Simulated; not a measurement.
InN:
```
InN
1.0
    3.58051     0.00000     0.00000
   -1.79026     3.10081     0.00000
    0.00000     0.00000     5.78777
In N
2 2
Direct
  0.66667   0.33333   0.50062
  0.33333   0.66667   0.00062
  0.66667   0.33333   0.87938
  0.33333   0.66667   0.37938
```

Relaxed with PBE. Special points in fractions of this cell's reciprocal vectors: Γ (0.000, 0.000, 0.000); M (0.500, 0.000, 0.000); K (0.333, 0.333, 0.000); A (0.000, 0.000, 0.500); L (0.500, 0.000, 0.500); H (0.333, 0.333, 0.500).

**Question.** List the band energies nearest the Fermi level at these points for PBE (plane waves, PAW).

**Answer.** In eV from the Fermi level; about four levels below and three above (degenerate sets whole), none deeper than 8.9 eV; points with the same levels are listed once.

```
k                    below                above
-  -----------------------  -------------------
Γ  -0.38 -0.04 -0.02 -0.02  2.63 6.73 8.91 8.91
M  -3.27 -2.22 -1.63 -0.85       3.66 4.38 5.20
K  -4.07 -2.26 -2.26 -2.04       4.90 5.52 5.52
A  -0.44 -0.44 -0.44 -0.44  2.22 2.22 6.90 6.90
L  -1.57 -1.57 -1.50 -1.50  3.32 3.32 6.32 6.32
H  -3.17 -3.17 -1.20 -1.20  5.01 5.01 6.03 6.03
```

Space group P6_3mc (wurtzite). The cell was relaxed with PBE under the symmetry of its start. The measured gap is 0.77 eV (E0, Γ; static lattice; as given in arXiv:2302.06325), which this level misses. The Fermi level of a semimetal is unsure by some 0.05 eV on such meshes. Scalar-relativistic: spin–orbit coupling is off unless named, which matters more the heavier the elements.

Potentials: the later of the program's two PAW sets.
